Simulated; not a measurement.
# Be2H (doublet): wave-function methods side by side at distance Be1–H3 = 1.349 Å, cc-pVDZ

How much of the correlation energy of Be2H (doublet) does each wave-function method recover here?

Method: cc-pVDZ, core rule «outside noble gas», up to 2 orbitals frozen; program: unnamed code, Gaussian basis.

To be run: UHF; CCSD(T) on ROHF; CCSD(T) on UHF; BCCD(T) on ROHF; CISD as a restricted active space (open shells left free, so some higher excitations enter); CCSDT(Q) on ROHF; CCSDT(Q) on UHF; CASSCF and MRCISD+Q, 3 electrons in 3 orbitals; CASSCF and NEVPT2, 3 electrons in 3 orbitals; CASSCF and MRCISD+Q, 5 electrons in 9 orbitals; CASSCF and NEVPT4(SD), 5 electrons in 9 orbitals; CASSCF and NEVPT2, 5 electrons in 9 orbitals; Full CI.

16 further runs of the same task are left out: 3 for a known fault of the program, 10 that didn't finish, 3 set aside as unsound or not needed. Runs told in other sessions of the task aren't counted.

## (1) The geometry

The geometry derives from a PBE0/def2-TZVP stationary point (not a proven minimum). One bond is set to the value named and the two fragments are kept rigid.

3 atoms, charge 0, spin multiplicity 2.

Atoms are counted from 1 here; the program's logs count them from 0.

Bond lengths: Be1–H3 1.348 Å.

In the tables R marks a restricted open-shell determinant and U an unrestricted one; 'valence' is the active space of 5 electrons in 9 orbitals; 'pair' is the active space of 3 electrons in 3 orbitals; energies count from the table's Hartree-Fock row.

## (2) UHF

Contents of in.yaml:

```yaml
crystal:
  periodic: [false, false, false]
  atoms:
    - {symbol: Be, position_ang: [0.000000, 0.000000, 0.266601]}
    - {symbol: Be, position_ang: [0.000000, 0.000000, -1.881688]}
    - {symbol: H, position_ang: [0.000000, 0.000000, 1.615087]}
basis:
  gaussian: {orbitals: cc-pVDZ}
magnetization: {spin_polarized: true, initial_magnetization: 1}
hamiltonian: {xc: hf}
output: {orbitals: {seedname: orbitals}}
```

The run is started by

```sh
dft run in.yaml --threads 1 --pin off --events-out ev --progress --plain --max-ram 2393MiB
```

What it wrote:

```text
Functional definition: HF
  name "HF"
  cite "Fock, Z. Phys. 61, 126 (1930) doi:10.1007/BF01340294"
  parent pbe
  exchange = exact_x
  correlation = 0
370 factors; their error is unknown
mean field evaluation 1: about -808.5784 eV, gradient 6.8e0 eV
mean field evaluation 2: about -809.5828 eV, gradient 3.2e0 eV
mean field evaluation 4: about -809.9699 eV, gradient 5.4e-1 eV
mean field evaluation 8: about -809.9685 eV, gradient 6.4e-2 eV
mean field evaluation 16: about -809.4653 eV, gradient 2.2e0 eV
mean field evaluation 32: about -804.8075 eV, gradient 1.1e1 eV
mean field evaluation 64: about -809.5828 eV, gradient 3.2e0 eV
mean field evaluation 96: about -809.9686 eV, gradient 1.0e-5 eV
mean field -809.96861374 eV, -29.7657975384 hartree, gradient 1.0e-5 eV, S^2 0.755807; 2 other end points of the search recorded, 0 dependent functions left out
reference -809.96861374 eV, -29.7657975384 hartree; 5, 4 occupied and 28, 29 virtual orbitals, 370 factors
Total energy: -809.96861374 eV, -29.7657975384 hartree
```

Wall time 0.21 s (1 thread of Arm Neoverse V1, shared host).

From the report: ⟨S²⟩ of the determinant 0.756 (pure doublet: 0.75).

## (3) CCSD(T) on ROHF

Changes to in.yaml since step 2:

```diff
@@ -8,4 +8,4 @@
   gaussian: {orbitals: cc-pVDZ}
-magnetization: {spin_polarized: true, initial_magnetization: 1}
-hamiltonian: {xc: hf}
-output: {orbitals: {seedname: orbitals}}
+magnetization: {spin_polarized: false, initial_magnetization: 1}
+correlation: {method: ccsd_t, electrons: outside_noble_gas}
+output: {forces: true}
```

Launched as before.

What it wrote (excerpt; [...] marks lines left out):

```text
Functional definition: HF
  name "HF"
  cite "Fock, Z. Phys. 61, 126 (1930) doi:10.1007/BF01340294"
  parent pbe
[...]
304 factors; integrals over basis functions are off by at most 1.0e-3 eV
[...]
mean field -809.94233305 eV, -29.7648317408 hartree, gradient 2.2e-6 eV, S^2 0.750000; 3 other end points of the search recorded, 0 dependent functions left out
[...]
determinant -809.94233305 eV, -29.7648317408 hartree, with singles and doubles -812.14705662 eV, -29.8458538379 hartree
determinant -808.53830129 eV, -29.7132345255 hartree, with singles and doubles -811.02410654 eV, -29.8045861833 hartree
2 core orbitals not correlated: weight in the atoms' cores, before any rotation towards them, 1.000 or more for the frozen orbitals, at most 0.000 for the correlated occupied ones
reference -809.94233305 eV, -29.7648317408 hartree; 3, 2 occupied and 28, 29 virtual orbitals, 304 factors
second order -1.52730858 eV of doubles, -0.01187027 eV of singles
cycle   1  -2.16370597 eV  change   -7.4e-2 eV  update   2.1e-2
[...]
cycle  12  -2.17555573 eV  change   -2.1e-7 eV  update   5.6e-7
perturbative correction -0.03966507 eV, -0.0014576644 hartree
[...]
Total energy: -812.15755384 eV, -29.8462396036 hartree
Atom 0 at     0.000000     0.000000     0.266601 Å, force     0.000000     0.000000     0.021471 eV/Å
Atom 1 at     0.000000     0.000000    -1.881688 Å, force    -0.000000    -0.000000    -0.038557 eV/Å
Atom 2 at     0.000000     0.000000     1.615087 Å, force    -0.000000     0.000000     0.017086 eV/Å
Dipole moment:     0.000000    -0.000000     0.036929 e Å
```

Run time: 1.2 s. Hardware: 1 thread of Arm Neoverse V1, shared host.

From the report: correlation -2.2152 eV; T1 0.027; largest double amplitude 0.07.

## (4) CCSD(T) on UHF

Changes to in.yaml since step 3:

```diff
@@ -8,3 +8,3 @@
   gaussian: {orbitals: cc-pVDZ}
-magnetization: {spin_polarized: false, initial_magnetization: 1}
+magnetization: {spin_polarized: true, initial_magnetization: 1}
 correlation: {method: ccsd_t, electrons: outside_noble_gas}
```

The command is unchanged.

What it wrote (excerpt; [...] marks lines left out):

```text
Functional definition: HF
  name "HF"
  cite "Fock, Z. Phys. 61, 126 (1930) doi:10.1007/BF01340294"
  parent pbe
[...]
304 factors; integrals over basis functions are off by at most 1.0e-3 eV
[...]
mean field -809.96854444 eV, -29.7657949919 hartree, gradient 2.5e-6 eV, S^2 0.755807; 6 other end points of the search recorded, 0 dependent functions left out
determinant -809.96854444 eV, -29.7657949919 hartree, with singles and doubles -812.15529383 eV, -29.8461565497 hartree
determinant -808.72007644 eV, -29.7199146392 hartree, with singles and doubles -810.97616517 eV, -29.8028243706 hartree
2 core orbitals not correlated: weight in the atoms' cores, before any rotation towards them, 1.000 or more for the frozen orbitals, at most 0.000 for the correlated occupied ones
reference -809.96854444 eV, -29.7657949919 hartree; 3, 2 occupied and 28, 29 virtual orbitals, 304 factors
second order -1.52226874 eV of doubles, -0.00000000 eV of singles
cycle   1  -2.14470973 eV  change   -6.9e-2 eV  update   1.9e-2
[...]
cycle  13  -2.15198137 eV  change    2.8e-8 eV  update   2.4e-7
perturbative correction -0.03776580 eV, -0.0013878677 hartree
[...]
Total energy: -812.15829162 eV, -29.8462667162 hartree
Atom 0 at     0.000000     0.000000     0.266601 Å, force     0.000000     0.000000     0.023414 eV/Å
Atom 1 at     0.000000     0.000000    -1.881688 Å, force     0.000000    -0.000000    -0.040438 eV/Å
Atom 2 at     0.000000     0.000000     1.615087 Å, force    -0.000000    -0.000000     0.017024 eV/Å
Dipole moment:    -0.000000    -0.000000     0.037202 e Å
```

It took 1.2 s on 1 thread of Arm Neoverse V1, shared host.

From the report: ⟨S²⟩ of the determinant 0.756 (pure doublet: 0.75); correlation -2.1897 eV; T1 0.017; largest double amplitude 0.07.

## (5) BCCD(T) on ROHF

Changes to in.yaml since step 4:

```diff
@@ -8,4 +8,3 @@
   gaussian: {orbitals: cc-pVDZ}
-magnetization: {spin_polarized: true, initial_magnetization: 1}
-correlation: {method: ccsd_t, electrons: outside_noble_gas}
-output: {forces: true}
+magnetization: {spin_polarized: false, initial_magnetization: 1}
+correlation: {method: bccd_t, electrons: outside_noble_gas}
```

Same command.

What it wrote (excerpt; [...] marks lines left out):

```text
Functional definition: HF
  name "HF"
  cite "Fock, Z. Phys. 61, 126 (1930) doi:10.1007/BF01340294"
  parent pbe
[...]
304 factors; integrals over basis functions are off by at most 1.0e-3 eV
[...]
mean field -809.94233305 eV, -29.7648317408 hartree, gradient 2.2e-6 eV, S^2 0.750000; 3 other end points of the search recorded, 0 dependent functions left out
[...]
determinant -809.94233305 eV, -29.7648317408 hartree, with singles and doubles -812.14705662 eV, -29.8458538379 hartree
determinant -808.53830129 eV, -29.7132345255 hartree, with singles and doubles -811.02410654 eV, -29.8045861833 hartree
2 core orbitals not correlated: weight in the atoms' cores, before any rotation towards them, 1.000 or more for the frozen orbitals, at most 0.000 for the correlated occupied ones
reference -809.94233305 eV, -29.7648317408 hartree; 3, 2 occupied and 28, 29 virtual orbitals, 304 factors
second order -1.52730858 eV of doubles, -0.01187027 eV of singles
cycle   1  -2.17035627 eV  change   -8.1e-2 eV  update   2.2e-2
[...]
cycle  10  -2.17778835 eV  change    1.1e-6 eV  update   4.7e-6
perturbative correction -0.03825988 eV, -0.0014060247 hartree
Total energy: -812.15838128 eV, -29.8462700112 hartree
```

Run time: 0.78 s. Hardware: 1 thread of Arm Neoverse V1, shared host.

From the report: correlation -2.2160 eV; largest double amplitude 0.07.

## (6) CISD as a restricted active space (open shells left free, so some higher excitations enter)

Changes to in.yaml since step 5:

```diff
@@ -9,2 +9,2 @@
 magnetization: {spin_polarized: false, initial_magnetization: 1}
-correlation: {method: bccd_t, electrons: outside_noble_gas}
+correlation: {active_space: {ras: {orbitals: [2, 1, 28], electrons: 5, max_holes: 2, max_particles: 2}, fixed_orbitals: true}}
```

Launched as before.

What it wrote:

```text
Functional definition: HF
  name "HF"
  cite "Fock, Z. Phys. 61, 126 (1930) doi:10.1007/BF01340294"
  parent pbe
  exchange = exact_x
  correlation = 0
304 factors; integrals over basis functions are off by at most 1.0e-3 eV
mean field evaluation 1: about -808.5235 eV, gradient 7.7e0 eV
mean field evaluation 2: about -808.5708 eV, gradient 7.9e0 eV
mean field evaluation 4: about -809.8999 eV, gradient 1.1e0 eV
mean field evaluation 8: about -809.9423 eV, gradient 2.9e-4 eV
mean field evaluation 16: about -809.9410 eV, gradient 2.7e-1 eV
mean field -809.94233305 eV, -29.7648317408 hartree, gradient 2.2e-6 eV, S^2 0.750000; 2 other end points of the search recorded, 0 dependent functions left out
reference -809.94233305 eV, -29.7648317408 hartree; 5, 4 occupied and 28, 29 virtual orbitals, 304 factors
state -812.04426008 eV, -29.8420761346 hartree
Total energy: -812.04426008 eV, -29.8420761346 hartree
```

Wall time 0.66 s (1 thread of Arm Neoverse V1, shared host).

From the report: 2,741 determinants.

## (7) CCSDT(Q) on ROHF

Changes to in.yaml since step 6:

```diff
@@ -9,2 +9,2 @@
 magnetization: {spin_polarized: false, initial_magnetization: 1}
-correlation: {active_space: {ras: {orbitals: [2, 1, 28], electrons: 5, max_holes: 2, max_particles: 2}, fixed_orbitals: true}}
+correlation: {method: ccsdt_q, electrons: outside_noble_gas}
```

The command is unchanged.

What it wrote (excerpt; [...] marks lines left out):

```text
Functional definition: HF
  name "HF"
  cite "Fock, Z. Phys. 61, 126 (1930) doi:10.1007/BF01340294"
  parent pbe
[...]
568 factors; integrals over basis functions are off by at most 2.3e-7 eV
[...]
mean field -809.94239365 eV, -29.7648339679 hartree, gradient 3.0e-6 eV, S^2 0.750000; 3 other end points of the search recorded, 0 dependent functions left out
[...]
determinant -809.94239365 eV, -29.7648339679 hartree, with singles and doubles -812.14714252 eV, -29.8458569943 hartree
determinant -808.53837074 eV, -29.7132370778 hartree, with singles and doubles -811.02420313 eV, -29.8045897330 hartree
2 core orbitals not correlated: weight in the atoms' cores, before any rotation towards them, 1.000 or more for the frozen orbitals, at most 0.000 for the correlated occupied ones
reference -809.94239365 eV, -29.7648339679 hartree; 3, 2 occupied and 28, 29 virtual orbitals, 568 factors
second order -1.52733609 eV of doubles, -0.01187030 eV of singles
cycle   1  -1.94466025 eV  change   -4.1e-1 eV  update   6.6e-2
[...]
cycle  15  -2.23172920 eV  change    2.1e-7 eV  update   4.6e-7
perturbative correction -0.00118647 eV, -0.0000436020 hartree
Total energy: -812.17530932 eV, -29.8468921054 hartree
```

Run time: 3 s. Hardware: 1 thread of Arm Neoverse V1, shared host.

From the report: correlation -2.2329 eV; T1 0.029; largest double amplitude 0.08.

## (8) CCSDT(Q) on UHF

Changes to in.yaml since step 7:

```diff
@@ -8,3 +8,3 @@
   gaussian: {orbitals: cc-pVDZ}
-magnetization: {spin_polarized: false, initial_magnetization: 1}
+magnetization: {spin_polarized: true, initial_magnetization: 1}
 correlation: {method: ccsdt_q, electrons: outside_noble_gas}
```

Launched as before.

What it wrote (excerpt; [...] marks lines left out):

```text
Functional definition: HF
  name "HF"
  cite "Fock, Z. Phys. 61, 126 (1930) doi:10.1007/BF01340294"
  parent pbe
[...]
568 factors; integrals over basis functions are off by at most 2.3e-7 eV
[...]
mean field -809.96860527 eV, -29.7657972272 hartree, gradient 1.4e-6 eV, S^2 0.755807; 6 other end points of the search recorded, 0 dependent functions left out
determinant -809.96860527 eV, -29.7657972272 hartree, with singles and doubles -812.15537970 eV, -29.8461597052 hartree
determinant -808.72016056 eV, -29.7199177305 hartree, with singles and doubles -810.97629627 eV, -29.8028291885 hartree
2 core orbitals not correlated: weight in the atoms' cores, before any rotation towards them, 1.000 or more for the frozen orbitals, at most 0.000 for the correlated occupied ones
reference -809.96860527 eV, -29.7657972272 hartree; 3, 2 occupied and 28, 29 virtual orbitals, 568 factors
second order -1.52229675 eV of doubles, -0.00000000 eV of singles
cycle   1  -1.92623030 eV  change   -4.0e-1 eV  update   6.5e-2
[...]
cycle  15  -2.20568377 eV  change    2.6e-7 eV  update   4.3e-7
perturbative correction -0.00113212 eV, -0.0000416045 hartree
Total energy: -812.17542115 eV, -29.8468962151 hartree
```

Run time: 3.2 s. Hardware: 1 thread of Arm Neoverse V1, shared host.

From the report: ⟨S²⟩ of the determinant 0.756 (pure doublet: 0.75); correlation -2.2068 eV; T1 0.019; largest double amplitude 0.08.

## (9) CASSCF and MRCISD+Q, 3 electrons in 3 orbitals

Changes to in.yaml since step 8:

```diff
@@ -8,3 +8,3 @@
   gaussian: {orbitals: cc-pVDZ}
-magnetization: {spin_polarized: true, initial_magnetization: 1}
-correlation: {method: ccsdt_q, electrons: outside_noble_gas}
+magnetization: {spin_polarized: false, initial_magnetization: 1}
+correlation: {method: fic_mrcisd_q, electrons: outside_noble_gas, active_space: {window: {electrons: 3, orbitals: 3}}}
```

The command is unchanged.

What it wrote (excerpt; [...] marks lines left out):

```text
Functional definition: HF
  name "HF"
  cite "Fock, Z. Phys. 61, 126 (1930) doi:10.1007/BF01340294"
  parent pbe
[...]
304 factors; integrals over basis functions are off by at most 1.0e-3 eV
[...]
mean field -809.94233305 eV, -29.7648317408 hartree, gradient 2.2e-6 eV, S^2 0.750000; 2 other end points of the search recorded, 0 dependent functions left out
reference -809.94233305 eV, -29.7648317408 hartree; 5, 4 occupied and 28, 29 virtual orbitals, 304 factors
state -810.28462682 eV, -29.7774108051 hartree
contracted CI cycle   1: correlation 0.00000000 eV, 0.0000000000 hartree, residual 8.02e0 eV
contracted CI cycle   2: correlation -1.68619580 eV, -0.0619665525 hartree, residual 1.68e0 eV
contracted CI cycle   3: correlation -1.77298581 eV, -0.0651560268 hartree, residual 5.54e-1 eV
contracted CI cycle   4: correlation -1.78304890 eV, -0.0655258385 hartree, residual 2.21e-1 eV
[...]
contracted CI cycle   3: correlation -1.75785863 eV, -0.0646001130 hartree, residual 6.20e-1 eV
contracted CI cycle   4: correlation -1.77113014 eV, -0.0650878320 hartree, residual 2.63e-1 eV
contracted CI cycle   5: correlation -1.77305415 eV, -0.0651585381 hartree, residual 9.38e-2 eV
contracted CI cycle   6: correlation -1.77332743 eV, -0.0651685811 hartree, residual 3.68e-2 eV
contracted CI cycle   7: correlation -1.77336874 eV, -0.0651700992 hartree, residual 1.44e-2 eV
contracted CI cycle   8: correlation -1.77337597 eV, -0.0651703650 hartree, residual 6.25e-3 eV
contracted CI cycle   9: correlation -1.77337708 eV, -0.0651704058 hartree, residual 2.46e-3 eV
contracted CI cycle  10: correlation -1.77337726 eV, -0.0651704122 hartree, residual 8.67e-4 eV
state -810.27166312 eV, -29.7769343978 hartree; corrected -812.15550194 eV, -29.8461641973 hartree
state -810.28462682 eV, -29.7774108051 hartree; corrected -812.20363642 eV, -29.8479331069 hartree
[...]
Total energy: -812.20363642 eV, -29.8479331069 hartree
```

Wall time 0.87 s (1 thread of Arm Neoverse V1, shared host).

From the report: 9 determinants; active occupations 1.98, 1.00, 0.02.

## (10) CASSCF and NEVPT2, 3 electrons in 3 orbitals

Changes to in.yaml since step 9:

```diff
@@ -9,2 +9,2 @@
 magnetization: {spin_polarized: false, initial_magnetization: 1}
-correlation: {method: fic_mrcisd_q, electrons: outside_noble_gas, active_space: {window: {electrons: 3, orbitals: 3}}}
+correlation: {method: sc_nevpt2, electrons: outside_noble_gas, active_space: {window: {electrons: 3, orbitals: 3}}}
```

Launched as before.

What it wrote (excerpt; [...] marks lines left out):

```text
Functional definition: HF
  name "HF"
  cite "Fock, Z. Phys. 61, 126 (1930) doi:10.1007/BF01340294"
  parent pbe
[...]
304 factors; integrals over basis functions are off by at most 1.0e-3 eV
[...]
mean field -809.94233305 eV, -29.7648317408 hartree, gradient 2.2e-6 eV, S^2 0.750000; 2 other end points of the search recorded, 0 dependent functions left out
reference -809.94233305 eV, -29.7648317408 hartree; 5, 4 occupied and 28, 29 virtual orbitals, 304 factors
state -810.28462682 eV, -29.7774108051 hartree
state -810.28462682 eV, -29.7774108051 hartree; corrected -811.45799635 eV, -29.8205313398 hartree
state -810.27166312 eV, -29.7769343978 hartree
state -810.27166312 eV, -29.7769343978 hartree; corrected -811.47479814 eV, -29.8211487942 hartree
state -810.27166312 eV, -29.7769343978 hartree; corrected -811.47479814 eV, -29.8211487942 hartree
WARN: the results are in doubt because another end's mean lies 0.013 eV lower, and its corrected mean 0.017 eV higher
Total energy: -811.47479814 eV, -29.8211487942 hartree
In doubt: another end's mean lies 0.013 eV lower, and its corrected mean 0.017 eV higher
```

Run time: 0.45 s. Hardware: 1 thread of Arm Neoverse V1, shared host.

From the report: 4 determinants; active occupations 1.95, 1.00, 0.05. Mind the lines of doubt at the end of the log.

## (11) CASSCF and MRCISD+Q, 5 electrons in 9 orbitals

Changes to in.yaml since step 10:

```diff
@@ -9,2 +9,2 @@
 magnetization: {spin_polarized: false, initial_magnetization: 1}
-correlation: {method: sc_nevpt2, electrons: outside_noble_gas, active_space: {window: {electrons: 3, orbitals: 3}}}
+correlation: {method: fic_mrcisd_q, electrons: outside_noble_gas, active_space: {window: {electrons: 5, orbitals: 9}, shells: [{species: Be, l: s, shell: 2}, {species: Be, l: p, shell: 2}, {species: H, l: s, shell: 1}]}}
```

Same command.

What it wrote (excerpt; [...] marks lines left out):

```text
Functional definition: HF
  name "HF"
  cite "Fock, Z. Phys. 61, 126 (1930) doi:10.1007/BF01340294"
  parent pbe
[...]
568 factors; integrals over basis functions are off by at most 2.3e-7 eV
[...]
mean field -809.94239365 eV, -29.7648339679 hartree, gradient 3.0e-6 eV, S^2 0.750000; 2 other end points of the search recorded, 0 dependent functions left out
reference -809.94239365 eV, -29.7648339679 hartree; 5, 4 occupied and 28, 29 virtual orbitals, 568 factors
state -811.30897300 eV, -29.8150548327 hartree
contracted CI cycle   1: correlation 0.00000000 eV, 0.0000000000 hartree, residual 6.32e0 eV
contracted CI cycle   2: correlation -0.78943912 eV, -0.0290113525 hartree, residual 1.47e0 eV
contracted CI cycle   3: correlation -0.83626712 eV, -0.0307322497 hartree, residual 4.17e-1 eV
contracted CI cycle   4: correlation -0.83955358 eV, -0.0308530250 hartree, residual 1.01e-1 eV
contracted CI cycle   5: correlation -0.83974985 eV, -0.0308602379 hartree, residual 2.89e-2 eV
contracted CI cycle   6: correlation -0.83976430 eV, -0.0308607687 hartree, residual 7.48e-3 eV
contracted CI cycle   7: correlation -0.83976538 eV, -0.0308608084 hartree, residual 2.19e-3 eV
contracted CI cycle   8: correlation -0.83976548 eV, -0.0308608122 hartree, residual 7.05e-4 eV
state -811.30897300 eV, -29.8150548327 hartree; corrected -812.16814064 eV, -29.8466286610 hartree
Total energy: -812.16814064 eV, -29.8466286610 hartree
Checks for a lower state left out: starts, orbital_swaps
```

Wall time 5.5 s (1 thread of Arm Neoverse V1, shared host); peak memory 0.32 GiB.

From the report: 760 determinants; active occupations 1.98, 1.90, 0.98, 0.04, 0.04, 0.02, 0.01, 0.01, 0.01.

## (12) CASSCF and NEVPT4(SD), 5 electrons in 9 orbitals

Contents of in.yaml:

```yaml
crystal:
  periodic: [false, false, false]
  atoms:
    - {symbol: Be, position_ang: [0.000000, 0.000000, 0.266601]}
    - {symbol: Be, position_ang: [0.000000, 0.000000, -1.881688]}
    - {symbol: H, position_ang: [0.000000, 0.000000, 1.615087]}
basis:
  gaussian: {orbitals: cc-pVDZ}
magnetization: {spin_polarized: false, initial_magnetization: 1}
correlation: {method: fic_nevpt4_sd, electrons: outside_noble_gas, active_space: {window: {electrons: 5, orbitals: 9}, shells: [{species: Be, l: s, shell: 2}, {species: Be, l: p, shell: 2}, {species: H, l: s, shell: 1}]}}
```

The command is unchanged.

What it wrote:

```text
Functional definition: HF
  name "HF"
  cite "Fock, Z. Phys. 61, 126 (1930) doi:10.1007/BF01340294"
  parent pbe
  exchange = exact_x
  correlation = 0
568 factors; integrals over basis functions are off by at most 2.3e-7 eV
mean field evaluation 1: about -808.5271 eV, gradient 7.7e0 eV
mean field evaluation 2: about -808.5729 eV, gradient 7.9e0 eV
mean field evaluation 4: about -809.8986 eV, gradient 1.1e0 eV
mean field evaluation 8: about -809.9424 eV, gradient 2.6e-4 eV
mean field evaluation 16: about -809.9410 eV, gradient 2.7e-1 eV
mean field -809.94239365 eV, -29.7648339679 hartree, gradient 3.0e-6 eV, S^2 0.750000; 2 other end points of the search recorded, 0 dependent functions left out
reference -809.94239365 eV, -29.7648339679 hartree; 5, 4 occupied and 28, 29 virtual orbitals, 568 factors
state -811.30897300 eV, -29.8150548327 hartree
state -811.30897300 eV, -29.8150548327 hartree; corrected -812.09889602 eV, -29.8440839682 hartree
Total energy: -812.09889602 eV, -29.8440839682 hartree
Checks for a lower state left out: starts, orbital_swaps
```

Wall time 4.8 s (1 thread of Arm Neoverse V1, shared host); peak memory 0.32 GiB.

From the report: 760 determinants; active occupations 1.98, 1.90, 0.98, 0.04, 0.04, 0.02, 0.01, 0.01, 0.01.

(Part 1 of 2 ends here.)
